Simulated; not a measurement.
# AlH3+ (doublet): correlated methods under varied settings at distance Al1–H3 = 1.722 Å

Aim: run AlH3+ (doublet) at one geometry under a spread of methods and options, and see what each costs and gives.

Program: an electronic-structure code, Gaussian basis. Level of theory: the settings change from run to run. These are calculated values, not measurements.

39 further runs of the same task are left out: 20 for a known fault of the program, 14 that didn't finish, 5 set aside as unsound or not needed.

## Step 1: What is computed

The geometry derives from a PBE0/def2-TZVP stationary point (not a proven minimum). One bond is set to the value named and the two fragments are kept rigid.

4 atoms, charge 1, spin multiplicity 2.

Atoms are counted from 1 here; the program's logs count them from 0.

Bond lengths: Al1–H2 1.560 Å, Al1–H3 1.722 Å. Angles: H2–Al1–H3 167.6°.

## Step 2: MP2 on ROHF/cc-pVDZ

Contents of in.yaml:

```yaml
crystal:
  periodic: [false, false, false]
  atoms:
    - {symbol: Al, position_ang: [0.000000, 0.056555, -0.005397]}
    - {symbol: H, position_ang: [0.000000, 0.225597, -1.556595]}
    - {symbol: H, position_ang: [0.000000, 0.243107, 1.706468]}
    - {symbol: H, position_ang: [0.000000, -1.982617, -0.005397]}
basis:
  gaussian: {orbitals: cc-pVDZ}
total_charge: 1
magnetization: {spin_polarized: false, initial_magnetization: 1}
correlation: {method: mp2, electrons: outside_noble_gas}
```

Command:

```bash
$ dft run in.yaml --threads 1 --pin off --events-out ev --progress --plain --max-ram 2393MiB
```

Standard output:

```text
Functional definition: HF
  name "HF"
  cite "Fock, Z. Phys. 61, 126 (1930) doi:10.1007/BF01340294"
  parent pbe
  exchange = exact_x
  correlation = 0
308 factors; integrals over basis functions are off by at most 1.6e-3 eV
mean field evaluation 1: about -6618.8561 eV, gradient 7.9e0 eV
mean field evaluation 2: about -6618.8566 eV, gradient 7.9e0 eV
mean field evaluation 4: about -6619.7930 eV, gradient 7.3e-1 eV
mean field evaluation 8: about -6619.7966 eV, gradient 9.1e-4 eV
mean field -6619.79660774 eV, -243.2730382753 hartree, gradient 1.3e-6 eV, S^2 0.750000; 0 other end points of the search recorded, 0 dependent functions left out
mean field evaluation 16: about -6619.8155 eV, gradient 2.2e-1 eV
5 core orbitals not correlated: weight in the atoms' cores, before any rotation towards them, 1.000 or more for the frozen orbitals, at most 0.000 for the correlated occupied ones
reference -6619.79660774 eV, -243.2730382753 hartree; 3, 2 occupied and 25, 26 virtual orbitals, 308 factors
second order -1.45403140 eV of doubles, -0.01046071 eV of singles
Total energy: -6621.26109985 eV, -243.3268573674 hartree
```

Run time: 0.18 s. Hardware: 1 thread of Arm Neoverse V1, shared host.

## Step 3: MP2 on UHF/6-31G*

Changes to in.yaml since step 2:

```diff
@@ -8,5 +8,6 @@
 basis:
-  gaussian: {orbitals: cc-pVDZ}
+  gaussian: {orbitals: "6-31G*"}
 total_charge: 1
-magnetization: {spin_polarized: false, initial_magnetization: 1}
+magnetization: {spin_polarized: true, initial_magnetization: 1}
 correlation: {method: mp2, electrons: outside_noble_gas}
+scf: {lower_state_search: off}
```

The command is unchanged.

Standard output, shortened:

```text
Functional definition: HF
  name "HF"
  cite "Fock, Z. Phys. 61, 126 (1930) doi:10.1007/BF01340294"
  parent pbe
[...]
261 factors; integrals over basis functions are off by at most 7.0e-4 eV
[...]
mean field -6619.29229567 eV, -243.2545051486 hartree, gradient 2.3e-6 eV, S^2 0.754252; 0 other end points of the search recorded, 0 dependent functions left out
5 core orbitals not correlated: weight in the atoms' cores, before any rotation towards them, 1.000 or more for the frozen orbitals, at most 0.000 for the correlated occupied ones
reference -6619.29229567 eV, -243.2545051486 hartree; 3, 2 occupied and 17, 18 virtual orbitals, 261 factors
second order -1.10219006 eV of doubles, -0.00000000 eV of singles
Total energy: -6620.39448573 eV, -243.2950098861 hartree
Checks for a lower state left out: stability, starts, cluster_reference, orbital_swaps, neighbouring_geometries, increment
```

Run time: 0.12 s. Hardware: 1 thread of Arm Neoverse V1, shared host.

From the report: ⟨S²⟩ of the determinant 0.754 (pure doublet: 0.75).

## Step 4: CCSD(T) on UHF/cc-pVDZ

Changes to in.yaml since step 3:

```diff
@@ -8,6 +8,6 @@
 basis:
-  gaussian: {orbitals: "6-31G*"}
+  gaussian: {orbitals: cc-pVDZ}
 total_charge: 1
 magnetization: {spin_polarized: true, initial_magnetization: 1}
-correlation: {method: mp2, electrons: outside_noble_gas}
+correlation: {method: ccsd_t, electrons: outside_noble_gas, diis_vectors: 4}
 scf: {lower_state_search: off}
```

Launched as before.

Standard output, shortened:

```text
Functional definition: HF
  name "HF"
  cite "Fock, Z. Phys. 61, 126 (1930) doi:10.1007/BF01340294"
  parent pbe
[...]
308 factors; integrals over basis functions are off by at most 1.6e-3 eV
[...]
mean field -6619.81729704 eV, -243.2737985929 hartree, gradient 3.4e-6 eV, S^2 0.754677; 0 other end points of the search recorded, 0 dependent functions left out
5 core orbitals not correlated: weight in the atoms' cores, before any rotation towards them, 1.000 or more for the frozen orbitals, at most 0.000 for the correlated occupied ones
reference -6619.81729704 eV, -243.2737985929 hartree; 3, 2 occupied and 25, 26 virtual orbitals, 308 factors
second order -1.45046554 eV of doubles, -0.00000000 eV of singles
cycle   1  -1.79829924 eV  change   -3.5e-1 eV  update   5.1e-2
[...]
cycle  15  -1.98056805 eV  change    2.7e-6 eV  update   1.7e-6
perturbative correction -0.02563462 eV, -0.0009420549 hartree
Total energy: -6621.82349971 eV, -243.3475251811 hartree
Checks for a lower state left out: stability, starts, cluster_reference, orbital_swaps, neighbouring_geometries, increment
```

Wall time 0.36 s (1 thread of Arm Neoverse V1, shared host).

From the report: ⟨S²⟩ of the determinant 0.755 (pure doublet: 0.75); correlation -2.0062 eV; T1 0.018; largest double amplitude 0.07.

## Step 5: NEVPT4(SD)(5,5)/cc-pVDZ

Changes to in.yaml since step 4:

```diff
@@ -10,4 +10,3 @@
 total_charge: 1
-magnetization: {spin_polarized: true, initial_magnetization: 1}
-correlation: {method: ccsd_t, electrons: outside_noble_gas, diis_vectors: 4}
-scf: {lower_state_search: off}
+magnetization: {spin_polarized: false, initial_magnetization: 1}
+correlation: {method: fic_nevpt4_sd, electrons: outside_noble_gas, active_space: {window: {electrons: 5, orbitals: 5}}}
```

Same command.

Standard output:

```text
Functional definition: HF
  name "HF"
  cite "Fock, Z. Phys. 61, 126 (1930) doi:10.1007/BF01340294"
  parent pbe
  exchange = exact_x
  correlation = 0
308 factors; integrals over basis functions are off by at most 1.6e-3 eV
mean field evaluation 1: about -6618.8561 eV, gradient 7.9e0 eV
mean field evaluation 2: about -6618.8566 eV, gradient 7.9e0 eV
mean field evaluation 4: about -6619.7930 eV, gradient 7.3e-1 eV
mean field evaluation 8: about -6619.7966 eV, gradient 9.1e-4 eV
mean field -6619.79660774 eV, -243.2730382753 hartree, gradient 1.3e-6 eV, S^2 0.750000; 0 other end points of the search recorded, 0 dependent functions left out
reference -6619.79660774 eV, -243.2730382753 hartree; 8, 7 occupied and 25, 26 virtual orbitals, 308 factors
state -6620.75459972 eV, -243.3082438311 hartree
state -6620.75459972 eV, -243.3082438311 hartree; corrected -6621.74348988 eV, -243.3445848743 hartree
Total energy: -6621.74348988 eV, -243.3445848743 hartree
```

Run time: 0.72 s. Hardware: 1 thread of Arm Neoverse V1, shared host.

From the report: 100 determinants; active occupations 1.98, 1.95, 1.00, 0.05, 0.02.

## Step 6: CISD/def2-SVPD

Changes to in.yaml since step 5:

```diff
@@ -8,5 +8,7 @@
 basis:
-  gaussian: {orbitals: cc-pVDZ}
+  gaussian: {orbitals: def2-SVPD}
 total_charge: 1
 magnetization: {spin_polarized: false, initial_magnetization: 1}
-correlation: {method: fic_nevpt4_sd, electrons: outside_noble_gas, active_space: {window: {electrons: 5, orbitals: 5}}}
+correlation: {active_space: {ras: {orbitals: [2, 1, 40], electrons: 5, max_holes: 2, max_particles: 2}, fixed_orbitals: true}}
+accuracy: high
+output: {forces: true}
```

Same command.

Standard output, shortened:

```text
Functional definition: HF
  name "HF"
  cite "Fock, Z. Phys. 61, 126 (1930) doi:10.1007/BF01340294"
  parent pbe
[...]
903 factors; integrals over basis functions are off by at most 3.8e-9 eV
[...]
mean field -6617.72663305 eV, -243.1969681085 hartree, gradient 2.3e-8 eV, S^2 0.750000; 0 other end points of the search recorded, 0 dependent functions left out
reference -6617.72663305 eV, -243.1969681085 hartree; 8, 7 occupied and 40, 41 virtual orbitals, 903 factors
state -6619.74534468 eV, -243.2711543923 hartree
[...]
Total energy: -6619.74534468 eV, -243.2711543923 hartree
Atom 0 at     0.000000     0.056555    -0.005397 Å, force     0.000000     0.272476     1.729856 eV/Å
Atom 1 at     0.000000     0.225597    -1.556595 Å, force    -0.000000     0.013215     0.070270 eV/Å
Atom 2 at     0.000000     0.243107     1.706468 Å, force    -0.000000    -0.216960    -1.830663 eV/Å
Atom 3 at     0.000000    -1.982617    -0.005397 Å, force    -0.000000    -0.068732     0.030537 eV/Å
Dipole moment:    -0.000000    -0.192191    -0.000767 e Å
```

It took 2.4 s on 1 thread of Arm Neoverse V1, shared host.

From the report: 10,387 determinants.

## Step 7: CISD/x2c-TZVPPall

Contents of in.yaml:

```yaml
crystal:
  periodic: [false, false, false]
  atoms:
    - {symbol: Al, position_ang: [0.000000, 0.056555, -0.005397]}
    - {symbol: H, position_ang: [0.000000, 0.225597, -1.556595]}
    - {symbol: H, position_ang: [0.000000, 0.243107, 1.706468]}
    - {symbol: H, position_ang: [0.000000, -1.982617, -0.005397]}
basis:
  gaussian: {orbitals: x2c-TZVPPall}
total_charge: 1
magnetization: {spin_polarized: false, initial_magnetization: 1}
correlation: {active_space: {ras: {orbitals: [2, 1, 76], electrons: 5, max_holes: 2, max_particles: 2}, fixed_orbitals: true}}
```

The command is unchanged.

Standard output:

```text
Functional definition: HF
  name "HF"
  cite "Fock, Z. Phys. 61, 126 (1930) doi:10.1007/BF01340294"
  parent pbe
  exchange = exact_x
  correlation = 0
467 factors; integrals over basis functions are off by at most 1.8e-3 eV
mean field evaluation 1: about -6630.8197 eV, gradient 8.8e0 eV
mean field evaluation 2: about -6630.8206 eV, gradient 8.8e0 eV
mean field evaluation 4: about -6631.8386 eV, gradient 9.3e-1 eV
mean field evaluation 8: about -6631.8424 eV, gradient 2.0e-3 eV
mean field -6631.84243613 eV, -243.7157143035 hartree, gradient 2.8e-6 eV, S^2 0.750000; 0 other end points of the search recorded, 0 dependent functions left out
reference -6631.84243613 eV, -243.7157143035 hartree; 8, 7 occupied and 76, 77 virtual orbitals, 467 factors
state -6634.08295176 eV, -243.7980517341 hartree
Total energy: -6634.08295176 eV, -243.7980517341 hartree
Relativity: scalar
```

Wall time 3.2 s (1 thread of Arm Neoverse V1, shared host); peak memory 0.28 GiB.

From the report: 35,797 determinants.

## Step 8: MP2 on UHF/cc-pVDZ

Contents of in.yaml:

```yaml
crystal:
  periodic: [false, false, false]
  atoms:
    - {symbol: Al, position_ang: [0.000000, 0.056555, -0.005397]}
    - {symbol: H, position_ang: [0.000000, 0.225597, -1.556595]}
    - {symbol: H, position_ang: [0.000000, 0.243107, 1.706468]}
    - {symbol: H, position_ang: [0.000000, -1.982617, -0.005397]}
basis:
  gaussian: {orbitals: cc-pVDZ}
total_charge: 1
magnetization: {spin_polarized: true, initial_magnetization: 1}
correlation: {method: mp2, electrons: outside_noble_gas}
```

Same command.

Standard output:

```text
Functional definition: HF
  name "HF"
  cite "Fock, Z. Phys. 61, 126 (1930) doi:10.1007/BF01340294"
  parent pbe
  exchange = exact_x
  correlation = 0
308 factors; integrals over basis functions are off by at most 1.6e-3 eV
mean field evaluation 1: about -6618.9124 eV, gradient 6.9e0 eV
mean field evaluation 2: about -6618.9130 eV, gradient 6.9e0 eV
mean field evaluation 4: about -6619.8026 eV, gradient 7.0e-1 eV
mean field evaluation 8: about -6619.8173 eV, gradient 5.4e-3 eV
mean field -6619.81729704 eV, -243.2737985929 hartree, gradient 3.4e-6 eV, S^2 0.754677; 0 other end points of the search recorded, 0 dependent functions left out
5 core orbitals not correlated: weight in the atoms' cores, before any rotation towards them, 1.000 or more for the frozen orbitals, at most 0.000 for the correlated occupied ones
reference -6619.81729704 eV, -243.2737985929 hartree; 3, 2 occupied and 25, 26 virtual orbitals, 308 factors
second order -1.45046554 eV of doubles, -0.00000000 eV of singles
Total energy: -6621.26776258 eV, -243.3271022183 hartree
```

Run time: 0.15 s. Hardware: 1 thread of Arm Neoverse V1, shared host.

From the report: ⟨S²⟩ of the determinant 0.755 (pure doublet: 0.75).

## Step 9: BCCD(T)/def2-TZVP

Changes to in.yaml since step 8:

```diff
@@ -8,5 +8,8 @@
 basis:
-  gaussian: {orbitals: cc-pVDZ}
+  gaussian: {orbitals: def2-TZVP}
 total_charge: 1
-magnetization: {spin_polarized: true, initial_magnetization: 1}
-correlation: {method: mp2, electrons: outside_noble_gas}
+magnetization: {spin_polarized: false, initial_magnetization: 1}
+hamiltonian: {xc: {name: B3LYP}}
+correlation: {method: bccd_t, electrons: outside_noble_gas}
+scf: {lower_state_search: full}
+output: {forces: true}
```

Launched as before.

Standard output, shortened:

```text
Functional definition: B3LYP
  name "B3LYP"
  cite "Stephens, Devlin, Chabalowski & Frisch, J. Phys. Chem. 98, 11623 (1994) doi:10.1021/j100096a001"
  cite "Becke, Phys. Rev. A 38, 3098 (1988) doi:10.1103/PhysRevA.38.3098"
  cite "Lee, Yang & Parr, Phys. Rev. B 37, 785 (1988) doi:10.1103/PhysRevB.37.785"
  cite "Vosko, Wilk & Nusair, Can. J. Phys. 58, 1200 (1980) doi:10.1139/p80-159"
[...]
377 factors; integrals over basis functions are off by at most 1.4e-3 eV
[...]
mean field -6635.12533860 eV, -243.8363587439 hartree, gradient 1.1e-6 eV, S^2 0.750000; 3 other end points of the search recorded, 0 dependent functions left out
5 core orbitals not correlated: weight in the atoms' cores, before any rotation towards them, 1.000 or more for the frozen orbitals, at most 0.000 for the correlated occupied ones
reference -6619.56024246 eV, -243.2643520112 hartree; 3, 2 occupied and 47, 48 virtual orbitals, 377 factors
second order -1.75695234 eV of doubles, -0.20599962 eV of singles
cycle   1  -2.29765473 eV  change   -3.4e-1 eV  update   4.8e-2
[...]
cycle  13  -2.45024828 eV  change    2.6e-6 eV  update   1.6e-6
perturbative correction -0.03207120 eV, -0.0011785950 hartree
[...]
Total energy: -6622.04256194 eV, -243.3555755698 hartree
Atom 0 at     0.000000     0.056555    -0.005397 Å, force     0.000000     0.201557     1.657038 eV/Å
Atom 1 at     0.000000     0.225597    -1.556595 Å, force    -0.000000     0.025461     0.074679 eV/Å
Atom 2 at     0.000000     0.243107     1.706468 Å, force    -0.000000    -0.202297    -1.765580 eV/Å
Atom 3 at     0.000000    -1.982617    -0.005397 Å, force     0.000000    -0.024721     0.033863 eV/Å
Dipole moment:     0.000000    -0.183659     0.001937 e Å
```

Run time: 7 s. Hardware: 1 thread of Arm Neoverse V1, shared host.

From the report: correlation -2.4823 eV; largest double amplitude 0.07.

## Step 10: HF/aug-cc-pVDZ

Changes to in.yaml since step 9:

```diff
@@ -8,8 +8,7 @@
 basis:
-  gaussian: {orbitals: def2-TZVP}
+  gaussian: {orbitals: aug-cc-pVDZ}
 total_charge: 1
 magnetization: {spin_polarized: false, initial_magnetization: 1}
-hamiltonian: {xc: {name: B3LYP}}
-correlation: {method: bccd_t, electrons: outside_noble_gas}
-scf: {lower_state_search: full}
-output: {forces: true}
+hamiltonian: {xc: hf}
+accuracy: high
+output: {orbitals: {seedname: orbitals}}
```

Launched as before.

Standard output:

```text
Functional definition: HF
  name "HF"
  cite "Fock, Z. Phys. 61, 126 (1930) doi:10.1007/BF01340294"
  parent pbe
  exchange = exact_x
  correlation = 0
1058 factors; integrals over basis functions are off by at most 3.5e-9 eV
mean field evaluation 1: about -6618.8340 eV, gradient 8.2e0 eV
mean field evaluation 2: about -6618.8350 eV, gradient 8.2e0 eV
mean field evaluation 4: about -6619.8317 eV, gradient 8.1e-1 eV
mean field evaluation 8: about -6619.8364 eV, gradient 9.0e-4 eV
mean field -6619.83640021 eV, -243.2745006213 hartree, gradient 1.9e-8 eV, S^2 0.750000; 0 other end points of the search recorded, 0 dependent functions left out
reference -6619.83640021 eV, -243.2745006213 hartree; 8, 7 occupied and 46, 47 virtual orbitals, 1058 factors
Total energy: -6619.83640021 eV, -243.2745006213 hartree
```

Wall time 0.69 s (1 thread of Arm Neoverse V1, shared host).

## Step 11: All runs side by side

Where basis and cores are those of an earlier FCI/cc-pVDZ run (-6621.8368 eV), and the state is the same kind, the miss against it is given.

```csv
level,correlated,functions,energy (eV),from FCI (meV),time
MP2 on ROHF/cc-pVDZ,outside noble gas,33,-6621.2611,575.7,0.18 s
MP2 on UHF/6-31G*,outside noble gas,25,-6620.3945,,0.12 s
CCSD(T) on UHF/cc-pVDZ,outside noble gas,33,-6621.8235,13.3,0.36 s
"NEVPT4(SD)(5,5)/cc-pVDZ",outside noble gas,33,-6621.7435,93.3,0.72 s
CISD/def2-SVPD,valence,48,-6619.7453,,2.4 s
CISD/x2c-TZVPPall,outside noble gas,84,-6634.0830,,3.2 s
MP2 on UHF/cc-pVDZ,outside noble gas,33,-6621.2678,569.0,0.15 s
BCCD(T)/def2-TZVP (on B3LYP orbitals),outside noble gas,55,-6622.0426,,7 s
HF/aug-cc-pVDZ,,54,-6619.8364,,0.69 s
```

## Step 12: Results

```
quantity                                       value
    runs                                           9
quickest                   MP2 on UHF/6-31G*, 0.12 s
 slowest  BCCD(T)/def2-TZVP (on B3LYP orbitals), 7 s
```

In words: Total energies in different bases, with other cores or another treatment of relativity can't be set against each other. BCCD(T)/def2-TZVP (on B3LYP orbitals) took 59 times as long as MP2 on UHF/6-31G*; the jobs differ in more than the method. Among the correlated runs with a miss given, it spans +13 to +576 meV.
